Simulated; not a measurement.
# BH (triplet): PBE, r2SCAN, B97M-V, PBE0, B3LYP, wB97M-V, B2PLYP over vertical spin and charge gaps, cc-pVQZ, part 2 of 3

Gaussian basis; cc-pVQZ, all electrons in the functionals, frozen cores in the correlation of double hybrids and RPA. The steps go on from the part before.

## Step 18: PBE0, charge 1, quartet

File in.yaml:

```yaml
crystal:
  periodic: [false, false, false]
  atoms:
    - {symbol: B, position_ang: [0.000000, 0.000000, 0.000000]}
    - {symbol: H, position_ang: [0.000000, 0.000000, 1.194000]}
basis:
  gaussian: {orbitals: cc-pVQZ}
total_charge: 1
magnetization: {spin_polarized: true, initial_magnetization: 3}
hamiltonian: {xc: {name: PBE0}}
output: {forces: true, orbitals: {seedname: orbitals}}
```

The run is started by

```sh
dft run in.yaml --threads 1 --pin off --events-out ev --progress --plain --max-ram 2393MiB
```

Log, shortened:

```text
Functional definition: PBE0
  name "PBE0"
  cite "Adamo & Barone, J. Chem. Phys. 110, 6158 (1999) doi:10.1063/1.478522"
  cite "Perdew, Burke & Ernzerhof, Phys. Rev. Lett. 77, 3865 (1996) doi:10.1103/PhysRevLett.77.3865"
  parent pbe
[...]
234 factors; their error is unknown
[...]
mean field -670.51869562 eV, -24.6411075702 hartree, gradient 6.0e-5 eV, S^2 3.750004; 0 other end points of the search recorded, 0 dependent functions left out
[...]
reference -670.51872555 eV, -24.6411086701 hartree; 4, 1 occupied and 81, 84 virtual orbitals, 234 factors
Total energy: -670.51872555 eV, -24.6411086701 hartree
Atom 0 at     0.000000     0.000000     0.000000 Å, force     0.000000    -0.000000    -6.096583 eV/Å
Atom 1 at     0.000000     0.000000     1.194000 Å, force    -0.000000     0.000000     6.096583 eV/Å
Dipole moment:    -0.000000    -0.000000     0.397808 e Å
```

It took 0.9 s on 1 thread of Intel Xeon Platinum 8259CL at 2.50GHz, shared host.

From the report: ⟨S²⟩ of the determinant 3.750 (pure quartet: 3.75).

From charge 0, triplet: +360.6 kcal/mol.

## Step 19: B3LYP, charge 0, triplet

File in.yaml:

```yaml
crystal:
  periodic: [false, false, false]
  atoms:
    - {symbol: B, position_ang: [0.000000, 0.000000, 0.000000]}
    - {symbol: H, position_ang: [0.000000, 0.000000, 1.194000]}
basis:
  gaussian: {orbitals: cc-pVQZ}
magnetization: {spin_polarized: true, initial_magnetization: 2}
hamiltonian: {xc: {name: B3LYP}}
```

Launched as before.

Log, shortened:

```text
Functional definition: B3LYP
  name "B3LYP"
  cite "Stephens, Devlin, Chabalowski & Frisch, J. Phys. Chem. 98, 11623 (1994) doi:10.1021/j100096a001"
  cite "Becke, Phys. Rev. A 38, 3098 (1988) doi:10.1103/PhysRevA.38.3098"
  cite "Lee, Yang & Parr, Phys. Rev. B 37, 785 (1988) doi:10.1103/PhysRevB.37.785"
  cite "Vosko, Wilk & Nusair, Can. J. Phys. 58, 1200 (1980) doi:10.1139/p80-159"
[...]
229 factors; their error is unknown
[...]
mean field -687.34552093 eV, -25.2594819947 hartree, gradient 1.4e-5 eV, S^2 2.001407; 0 other end points of the search recorded, 0 dependent functions left out
reference -687.34569387 eV, -25.2594883501 hartree; 4, 2 occupied and 81, 83 virtual orbitals, 229 factors
Total energy: -687.34569387 eV, -25.2594883501 hartree
```

Run time: 0.6 s. Hardware: 1 thread of Intel Xeon Platinum 8259CL at 2.50GHz, shared host.

From the report: ⟨S²⟩ of the determinant 2.001 (pure triplet: 2.00).

## Step 20: B3LYP, charge 0, singlet

Edit in.yaml of step 19 so:

```diff
@@ -7,3 +7,3 @@
   gaussian: {orbitals: cc-pVQZ}
-magnetization: {spin_polarized: true, initial_magnetization: 2}
+magnetization: {spin_polarized: true, initial_magnetization: 0}
 hamiltonian: {xc: {name: B3LYP}}
```

Launched as before.

Log, shortened:

```text
Functional definition: B3LYP
  name "B3LYP"
  cite "Stephens, Devlin, Chabalowski & Frisch, J. Phys. Chem. 98, 11623 (1994) doi:10.1021/j100096a001"
  cite "Becke, Phys. Rev. A 38, 3098 (1988) doi:10.1103/PhysRevA.38.3098"
  cite "Lee, Yang & Parr, Phys. Rev. B 37, 785 (1988) doi:10.1103/PhysRevB.37.785"
  cite "Vosko, Wilk & Nusair, Can. J. Phys. 58, 1200 (1980) doi:10.1139/p80-159"
[...]
229 factors; their error is unknown
[...]
mean field -688.46139101 eV, -25.3004894638 hartree, gradient 1.2e-5 eV, S^2 0.072152; 5 other end points of the search recorded, 0 dependent functions left out
reference -688.46156804 eV, -25.3004959693 hartree; 3, 3 occupied and 82, 82 virtual orbitals, 229 factors
Total energy: -688.46156804 eV, -25.3004959693 hartree
```

Run time: 2.7 s. Hardware: 1 thread of Intel Xeon Platinum 8259CL at 2.50GHz, shared host.

From the report: ⟨S²⟩ of the determinant 0.072 (pure singlet: 0.00).

From charge 0, triplet: -25.7 kcal/mol.

## Step 21: B3LYP, charge 0, quintet

Edit in.yaml of step 20 so:

```diff
@@ -7,3 +7,3 @@
   gaussian: {orbitals: cc-pVQZ}
-magnetization: {spin_polarized: true, initial_magnetization: 0}
+magnetization: {spin_polarized: true, initial_magnetization: 4}
 hamiltonian: {xc: {name: B3LYP}}
```

The command is unchanged.

Log, shortened:

```text
Functional definition: B3LYP
  name "B3LYP"
  cite "Stephens, Devlin, Chabalowski & Frisch, J. Phys. Chem. 98, 11623 (1994) doi:10.1021/j100096a001"
  cite "Becke, Phys. Rev. A 38, 3098 (1988) doi:10.1103/PhysRevA.38.3098"
  cite "Lee, Yang & Parr, Phys. Rev. B 37, 785 (1988) doi:10.1103/PhysRevB.37.785"
  cite "Vosko, Wilk & Nusair, Can. J. Phys. 58, 1200 (1980) doi:10.1139/p80-159"
[...]
229 factors; their error is unknown
[...]
mean field -680.38751420 eV, -25.0037799636 hartree, gradient 6.2e-5 eV, S^2 6.000002; 0 other end points of the search recorded, 0 dependent functions left out
reference -680.38771744 eV, -25.0037874326 hartree; 5, 1 occupied and 80, 84 virtual orbitals, 229 factors
Total energy: -680.38771744 eV, -25.0037874326 hartree
```

Wall time 0.75 s (1 thread of Intel Xeon Platinum 8259CL at 2.50GHz, shared host).

From the report: ⟨S²⟩ of the determinant 6.000 (pure quintet: 6.00).

From charge 0, triplet: +160.5 kcal/mol.

## Step 22: B3LYP, charge 1, doublet

Edit in.yaml of step 21 so:

```diff
@@ -7,3 +7,4 @@
   gaussian: {orbitals: cc-pVQZ}
-magnetization: {spin_polarized: true, initial_magnetization: 4}
+total_charge: 1
+magnetization: {spin_polarized: true, initial_magnetization: 1}
 hamiltonian: {xc: {name: B3LYP}}
```

The command is unchanged.

Log, shortened:

```text
Functional definition: B3LYP
  name "B3LYP"
  cite "Stephens, Devlin, Chabalowski & Frisch, J. Phys. Chem. 98, 11623 (1994) doi:10.1021/j100096a001"
  cite "Becke, Phys. Rev. A 38, 3098 (1988) doi:10.1103/PhysRevA.38.3098"
  cite "Lee, Yang & Parr, Phys. Rev. B 37, 785 (1988) doi:10.1103/PhysRevB.37.785"
  cite "Vosko, Wilk & Nusair, Can. J. Phys. 58, 1200 (1980) doi:10.1139/p80-159"
[...]
229 factors; their error is unknown
[...]
mean field -678.77840218 eV, -24.9446461875 hartree, gradient 5.7e-5 eV, S^2 0.752019; 0 other end points of the search recorded, 0 dependent functions left out
reference -678.77856172 eV, -24.9446520506 hartree; 3, 2 occupied and 82, 83 virtual orbitals, 229 factors
Total energy: -678.77856172 eV, -24.9446520506 hartree
```

Run time: 0.75 s. Hardware: 1 thread of Intel Xeon Platinum 8259CL at 2.50GHz, shared host.

From the report: ⟨S²⟩ of the determinant 0.752 (pure doublet: 0.75).

From charge 0, triplet: +197.6 kcal/mol.

## Step 23: B3LYP, charge 1, quartet

Edit in.yaml of step 22 so:

```diff
@@ -8,3 +8,3 @@
 total_charge: 1
-magnetization: {spin_polarized: true, initial_magnetization: 1}
+magnetization: {spin_polarized: true, initial_magnetization: 3}
 hamiltonian: {xc: {name: B3LYP}}
```

Same command.

Log, shortened:

```text
Functional definition: B3LYP
  name "B3LYP"
  cite "Stephens, Devlin, Chabalowski & Frisch, J. Phys. Chem. 98, 11623 (1994) doi:10.1021/j100096a001"
  cite "Becke, Phys. Rev. A 38, 3098 (1988) doi:10.1103/PhysRevA.38.3098"
  cite "Lee, Yang & Parr, Phys. Rev. B 37, 785 (1988) doi:10.1103/PhysRevB.37.785"
  cite "Vosko, Wilk & Nusair, Can. J. Phys. 58, 1200 (1980) doi:10.1139/p80-159"
[...]
229 factors; their error is unknown
[...]
mean field -671.38437347 eV, -24.6729206444 hartree, gradient 5.7e-5 eV, S^2 3.750005; 0 other end points of the search recorded, 0 dependent functions left out
reference -671.38457331 eV, -24.6729279884 hartree; 4, 1 occupied and 81, 84 virtual orbitals, 229 factors
Total energy: -671.38457331 eV, -24.6729279884 hartree
```

Run time: 0.72 s. Hardware: 1 thread of Intel Xeon Platinum 8259CL at 2.50GHz, shared host.

From the report: ⟨S²⟩ of the determinant 3.750 (pure quartet: 3.75).

From charge 0, triplet: +368.1 kcal/mol.

## Step 24: wB97M-V, charge 0, triplet

File in.yaml:

```yaml
crystal:
  periodic: [false, false, false]
  atoms:
    - {symbol: B, position_ang: [0.000000, 0.000000, 0.000000]}
    - {symbol: H, position_ang: [0.000000, 0.000000, 1.194000]}
basis:
  gaussian: {orbitals: cc-pVQZ}
magnetization: {spin_polarized: true, initial_magnetization: 2}
hamiltonian: {xc: {name: wB97M-V}}
output: {forces: true, orbitals: {seedname: orbitals}}
```

Same command.

Log:

```text
Functional definition: wB97M-V
  name "wB97M-V"
  cite "Mardirossian & Head-Gordon, J. Chem. Phys. 144, 214110 (2016) doi:10.1063/1.4952647"
  cite "Becke, J. Chem. Phys. 107, 8554 (1997) doi:10.1063/1.475007"
  cite "Vydrov & Van Voorhis, J. Chem. Phys. 133, 244103 (2010) doi:10.1063/1.3521275"
  # Of w^i u^j: cxij and so on, Table III.
  parameter omega = 0.3/bohr
  parameter cx = 0.15
  parameter cx01 = 1.007
  parameter cx10 = 0.259
  parameter css00 = 0.443
  parameter css04 = -1.437
  parameter css10 = -4.535
  parameter css20 = -3.390
  parameter css43 = 4.278
  parameter cos00 = 1.000
  parameter cos10 = 1.358
  parameter cos20 = 2.924
  parameter cos21 = -8.812
  parameter cos60 = -1.390
  parameter cos61 = 9.142
  parameter b = 6.0
  parameter c = 0.01
  gx(w, u) = 1 - cx + cx01*u + cx10*w
  gss(w, u) = css00 + css04*u^4 + css10*w + css20*w^2 + css43*w^4*u^3
  gos(w, u) = cos00 + cos10*w + (cos20 + cos21*u)*w^2 + (cos60 + cos61*u)*w^6
  exchange = spin_sum(e_x_unif_sr(omega)*gx(b97_w, b97_u_x)) + cx*exact_x_sr(omega) + exact_x_lr(omega)
  correlation = spin_sum(e_c_pw_mod_same_spin*gss(b97_w, b97_u_same))
      + integral(e_c_pw_mod_opposite_spin*gos(b97_w_opposite, b97_u_opposite)) + vv10(b, c)
229 factors; their error is unknown
88 factors; integrals over basis functions are off by at most 2.6e-5 eV
mean field evaluation 1: about -686.2523 eV, gradient 5.6e0 eV
mean field evaluation 2: about -686.5258 eV, gradient 1.6e0 eV
mean field evaluation 4: about -686.5924 eV, gradient 2.4e-1 eV
mean field evaluation 8: about -686.5915 eV, gradient 1.6e-3 eV
mean field -686.59148637 eV, -25.2317717357 hartree, gradient 8.6e-5 eV, S^2 2.000600; 0 other end points of the search recorded, 0 dependent functions left out
the calculation of the forces begins
reference -686.59151913 eV, -25.2317729394 hartree; 4, 2 occupied and 81, 83 virtual orbitals, 229 factors
Total energy: -686.59151913 eV, -25.2317729394 hartree
Atom 0 at     0.000000     0.000000     0.000000 Å, force     0.000000     0.000000     0.132899 eV/Å
Atom 1 at     0.000000     0.000000     1.194000 Å, force     0.000000    -0.000000    -0.132899 eV/Å
Dipole moment:     0.000000    -0.000000     0.049703 e Å
```

Wall time 2 s (1 thread of Intel Xeon Platinum 8259CL at 2.50GHz, shared host).

From the report: ⟨S²⟩ of the determinant 2.001 (pure triplet: 2.00).

## Step 25: wB97M-V, charge 0, singlet

File in.yaml:

```yaml
crystal:
  periodic: [false, false, false]
  atoms:
    - {symbol: B, position_ang: [0.000000, 0.000000, 0.000000]}
    - {symbol: H, position_ang: [0.000000, 0.000000, 1.194000]}
basis:
  gaussian: {orbitals: cc-pVQZ}
magnetization: {spin_polarized: true, initial_magnetization: 0}
hamiltonian: {xc: {name: wB97M-V}}
output: {orbitals: {seedname: orbitals}}
```

Launched as before.

Log, shortened:

```text
Functional definition: wB97M-V
  name "wB97M-V"
  cite "Mardirossian & Head-Gordon, J. Chem. Phys. 144, 214110 (2016) doi:10.1063/1.4952647"
  cite "Becke, J. Chem. Phys. 107, 8554 (1997) doi:10.1063/1.475007"
  cite "Vydrov & Van Voorhis, J. Chem. Phys. 133, 244103 (2010) doi:10.1063/1.3521275"
  # Of w^i u^j: cxij and so on, Table III.
[...]
  gx(w, u) = 1 - cx + cx01*u + cx10*w
[...]
      + integral(e_c_pw_mod_opposite_spin*gos(b97_w_opposite, b97_u_opposite)) + vv10(b, c)
229 factors; their error is unknown
88 factors; integrals over basis functions are off by at most 2.6e-5 eV
[...]
mean field -687.92322251 eV, -25.2807121362 hartree, gradient 4.5e-5 eV, S^2 0.000000; 1 other end points of the search recorded, 0 dependent functions left out
reference -687.92325664 eV, -25.2807133903 hartree; 3, 3 occupied and 82, 82 virtual orbitals, 229 factors
Total energy: -687.92325664 eV, -25.2807133903 hartree
```

Wall time 3.5 s (1 thread of Intel Xeon Platinum 8259CL at 2.50GHz, shared host).

From the report: ⟨S²⟩ of the determinant 0.000 (pure singlet: 0.00).

From charge 0, triplet: -30.7 kcal/mol.

## Step 26: wB97M-V, charge 0, quintet

Edit in.yaml of step 25 so:

```diff
@@ -7,3 +7,3 @@
   gaussian: {orbitals: cc-pVQZ}
-magnetization: {spin_polarized: true, initial_magnetization: 0}
+magnetization: {spin_polarized: true, initial_magnetization: 4}
 hamiltonian: {xc: {name: wB97M-V}}
```

Launched as before.

Log, shortened:

```text
Functional definition: wB97M-V
  name "wB97M-V"
  cite "Mardirossian & Head-Gordon, J. Chem. Phys. 144, 214110 (2016) doi:10.1063/1.4952647"
  cite "Becke, J. Chem. Phys. 107, 8554 (1997) doi:10.1063/1.475007"
  cite "Vydrov & Van Voorhis, J. Chem. Phys. 133, 244103 (2010) doi:10.1063/1.3521275"
  # Of w^i u^j: cxij and so on, Table III.
[...]
  gx(w, u) = 1 - cx + cx01*u + cx10*w
[...]
      + integral(e_c_pw_mod_opposite_spin*gos(b97_w_opposite, b97_u_opposite)) + vv10(b, c)
229 factors; their error is unknown
88 factors; integrals over basis functions are off by at most 2.6e-5 eV
[...]
mean field -679.83241921 eV, -24.9833805990 hartree, gradient 7.6e-5 eV, S^2 6.000006; 0 other end points of the search recorded, 0 dependent functions left out
reference -679.83245018 eV, -24.9833817371 hartree; 5, 1 occupied and 80, 84 virtual orbitals, 229 factors
Total energy: -679.83245018 eV, -24.9833817371 hartree
```

It took 1.9 s on 1 thread of Intel Xeon Platinum 8259CL at 2.50GHz, shared host.

From the report: ⟨S²⟩ of the determinant 6.000 (pure quintet: 6.00).

From charge 0, triplet: +155.9 kcal/mol.

## Step 27: wB97M-V, charge 1, doublet

File in.yaml:

```yaml
crystal:
  periodic: [false, false, false]
  atoms:
    - {symbol: B, position_ang: [0.000000, 0.000000, 0.000000]}
    - {symbol: H, position_ang: [0.000000, 0.000000, 1.194000]}
basis:
  gaussian: {orbitals: cc-pVQZ}
total_charge: 1
magnetization: {spin_polarized: true, initial_magnetization: 1}
hamiltonian: {xc: {name: wB97M-V}}
output: {forces: true, orbitals: {seedname: orbitals}}
```

Same command.

Log:

```text
Functional definition: wB97M-V
  name "wB97M-V"
  cite "Mardirossian & Head-Gordon, J. Chem. Phys. 144, 214110 (2016) doi:10.1063/1.4952647"
  cite "Becke, J. Chem. Phys. 107, 8554 (1997) doi:10.1063/1.475007"
  cite "Vydrov & Van Voorhis, J. Chem. Phys. 133, 244103 (2010) doi:10.1063/1.3521275"
  # Of w^i u^j: cxij and so on, Table III.
  parameter omega = 0.3/bohr
  parameter cx = 0.15
  parameter cx01 = 1.007
  parameter cx10 = 0.259
  parameter css00 = 0.443
  parameter css04 = -1.437
  parameter css10 = -4.535
  parameter css20 = -3.390
  parameter css43 = 4.278
  parameter cos00 = 1.000
  parameter cos10 = 1.358
  parameter cos20 = 2.924
  parameter cos21 = -8.812
  parameter cos60 = -1.390
  parameter cos61 = 9.142
  parameter b = 6.0
  parameter c = 0.01
  gx(w, u) = 1 - cx + cx01*u + cx10*w
  gss(w, u) = css00 + css04*u^4 + css10*w + css20*w^2 + css43*w^4*u^3
  gos(w, u) = cos00 + cos10*w + (cos20 + cos21*u)*w^2 + (cos60 + cos61*u)*w^6
  exchange = spin_sum(e_x_unif_sr(omega)*gx(b97_w, b97_u_x)) + cx*exact_x_sr(omega) + exact_x_lr(omega)
  correlation = spin_sum(e_c_pw_mod_same_spin*gss(b97_w, b97_u_same))
      + integral(e_c_pw_mod_opposite_spin*gos(b97_w_opposite, b97_u_opposite)) + vv10(b, c)
229 factors; their error is unknown
88 factors; integrals over basis functions are off by at most 2.6e-5 eV
mean field evaluation 1: about -677.9218 eV, gradient 6.6e0 eV
mean field evaluation 2: about -678.1843 eV, gradient 1.3e0 eV
mean field evaluation 4: about -678.2115 eV, gradient 1.7e-1 eV
mean field evaluation 8: about -678.2087 eV, gradient 1.0e-2 eV
mean field -678.20869813 eV, -24.9237099500 hartree, gradient 5.4e-5 eV, S^2 0.750937; 0 other end points of the search recorded, 0 dependent functions left out
the calculation of the forces begins
reference -678.20873206 eV, -24.9237111966 hartree; 3, 2 occupied and 82, 83 virtual orbitals, 229 factors
Total energy: -678.20873206 eV, -24.9237111966 hartree
Atom 0 at     0.000000     0.000000     0.000000 Å, force    -0.000000     0.000000    -0.145981 eV/Å
Atom 1 at     0.000000     0.000000     1.194000 Å, force     0.000000    -0.000000     0.145981 eV/Å
Dipole moment:    -0.000000    -0.000000    -0.025124 e Å
```

Wall time 2 s (1 thread of Intel Xeon Platinum 8259CL at 2.50GHz, shared host).

From the report: ⟨S²⟩ of the determinant 0.751 (pure doublet: 0.75).

From charge 0, triplet: +193.3 kcal/mol.

## Step 28: wB97M-V, charge 1, quartet

Edit in.yaml of step 27 so:

```diff
@@ -8,3 +8,3 @@
 total_charge: 1
-magnetization: {spin_polarized: true, initial_magnetization: 1}
+magnetization: {spin_polarized: true, initial_magnetization: 3}
 hamiltonian: {xc: {name: wB97M-V}}
```

The command is unchanged.

Log:

```text
Functional definition: wB97M-V
  name "wB97M-V"
  cite "Mardirossian & Head-Gordon, J. Chem. Phys. 144, 214110 (2016) doi:10.1063/1.4952647"
  cite "Becke, J. Chem. Phys. 107, 8554 (1997) doi:10.1063/1.475007"
  cite "Vydrov & Van Voorhis, J. Chem. Phys. 133, 244103 (2010) doi:10.1063/1.3521275"
  # Of w^i u^j: cxij and so on, Table III.
  parameter omega = 0.3/bohr
  parameter cx = 0.15
  parameter cx01 = 1.007
  parameter cx10 = 0.259
  parameter css00 = 0.443
  parameter css04 = -1.437
  parameter css10 = -4.535
  parameter css20 = -3.390
  parameter css43 = 4.278
  parameter cos00 = 1.000
  parameter cos10 = 1.358
  parameter cos20 = 2.924
  parameter cos21 = -8.812
  parameter cos60 = -1.390
  parameter cos61 = 9.142
  parameter b = 6.0
  parameter c = 0.01
  gx(w, u) = 1 - cx + cx01*u + cx10*w
  gss(w, u) = css00 + css04*u^4 + css10*w + css20*w^2 + css43*w^4*u^3
  gos(w, u) = cos00 + cos10*w + (cos20 + cos21*u)*w^2 + (cos60 + cos61*u)*w^6
  exchange = spin_sum(e_x_unif_sr(omega)*gx(b97_w, b97_u_x)) + cx*exact_x_sr(omega) + exact_x_lr(omega)
  correlation = spin_sum(e_c_pw_mod_same_spin*gss(b97_w, b97_u_same))
      + integral(e_c_pw_mod_opposite_spin*gos(b97_w_opposite, b97_u_opposite)) + vv10(b, c)
229 factors; their error is unknown
88 factors; integrals over basis functions are off by at most 2.6e-5 eV
mean field evaluation 1: about -670.5715 eV, gradient 5.2e0 eV
mean field evaluation 2: about -670.7362 eV, gradient 8.6e-1 eV
mean field evaluation 4: about -670.7426 eV, gradient 1.9e-1 eV
mean field evaluation 8: about -670.7403 eV, gradient 1.7e-3 eV
mean field -670.74029410 eV, -24.6492511642 hartree, gradient 4.5e-5 eV, S^2 3.750006; 0 other end points of the search recorded, 0 dependent functions left out
the calculation of the forces begins
reference -670.74032965 eV, -24.6492524704 hartree; 4, 1 occupied and 81, 84 virtual orbitals, 229 factors
Total energy: -670.74032965 eV, -24.6492524704 hartree
Atom 0 at     0.000000     0.000000     0.000000 Å, force    -0.000000     0.000000    -6.177269 eV/Å
Atom 1 at     0.000000     0.000000     1.194000 Å, force     0.000000    -0.000000     6.177269 eV/Å
Dipole moment:    -0.000000    -0.000000     0.383943 e Å
```

Run time: 2.3 s. Hardware: 1 thread of Intel Xeon Platinum 8259CL at 2.50GHz, shared host.

From the report: ⟨S²⟩ of the determinant 3.750 (pure quartet: 3.75).

From charge 0, triplet: +365.5 kcal/mol.

## Step 29: B2PLYP, charge 0, triplet

File in.yaml:

```yaml
crystal:
  periodic: [false, false, false]
  atoms:
    - {symbol: B, position_ang: [0.000000, 0.000000, 0.000000]}
    - {symbol: H, position_ang: [0.000000, 0.000000, 1.194000]}
basis:
  gaussian: {orbitals: cc-pVQZ}
magnetization: {spin_polarized: true, initial_magnetization: 2}
hamiltonian: {xc: {name: B2PLYP}}
correlation: {electrons: outside_noble_gas}
```

Same command.

Log, shortened:

```text
Functional definition: B2PLYP
  name "B2PLYP"
  cite "Grimme, J. Chem. Phys. 124, 034108 (2006) doi:10.1063/1.2148954"
  cite "Becke, Phys. Rev. A 38, 3098 (1988) doi:10.1103/PhysRevA.38.3098"
  cite "Lee, Yang & Parr, Phys. Rev. B 37, 785 (1988) doi:10.1103/PhysRevB.37.785"
[...]
506 factors; integrals over basis functions are off by at most 8.9e-4 eV
[...]
mean field -685.95255524 eV, -25.2082914497 hartree, gradient 8.2e-6 eV, S^2 2.001937; 0 other end points of the search recorded, 0 dependent functions left out
1 core orbitals not correlated: weight in the atoms' cores, before any rotation towards them, 1.000 or more for the frozen orbitals, at most 0.000 for the correlated occupied ones
reference -685.95266585 eV, -25.2082955145 hartree; 3, 1 occupied and 81, 83 virtual orbitals, 506 factors
second order -1.82317766 eV of doubles, -0.00000000 eV of singles
Total energy: -686.44492382 eV, -25.2263856611 hartree
```

Wall time 1.1 s (1 thread of Intel Xeon Platinum 8259CL at 2.50GHz, shared host).

From the report: ⟨S²⟩ of the determinant 2.002 (pure triplet: 2.00).

## Step 30: B2PLYP, charge 0, singlet

Edit in.yaml of step 29 so:

```diff
@@ -7,3 +7,3 @@
   gaussian: {orbitals: cc-pVQZ}
-magnetization: {spin_polarized: true, initial_magnetization: 2}
+magnetization: {spin_polarized: true, initial_magnetization: 0}
 hamiltonian: {xc: {name: B2PLYP}}
```

Same command.

Log, shortened:

```text
Functional definition: B2PLYP
  name "B2PLYP"
  cite "Grimme, J. Chem. Phys. 124, 034108 (2006) doi:10.1063/1.2148954"
  cite "Becke, Phys. Rev. A 38, 3098 (1988) doi:10.1103/PhysRevA.38.3098"
  cite "Lee, Yang & Parr, Phys. Rev. B 37, 785 (1988) doi:10.1103/PhysRevB.37.785"
[...]
506 factors; integrals over basis functions are off by at most 8.9e-4 eV
[...]
mean field -686.89805835 eV, -25.2430380482 hartree, gradient 2.3e-6 eV, S^2 0.244885; 5 other end points of the search recorded, 0 dependent functions left out
1 core orbitals not correlated: weight in the atoms' cores, before any rotation towards them, 1.000 or more for the frozen orbitals, at most 0.000 for the correlated occupied ones
reference -686.89817011 eV, -25.2430421551 hartree; 2, 2 occupied and 82, 82 virtual orbitals, 506 factors
second order -2.39827734 eV of doubles, -0.00000000 eV of singles
Total energy: -687.54570499 eV, -25.2668386231 hartree
```

It took 2.4 s on 1 thread of Intel Xeon Platinum 8259CL at 2.50GHz, shared host.

From the report: ⟨S²⟩ of the determinant 0.245 (pure singlet: 0.00).

From charge 0, triplet: -25.4 kcal/mol.

[end of part 2 of 3]
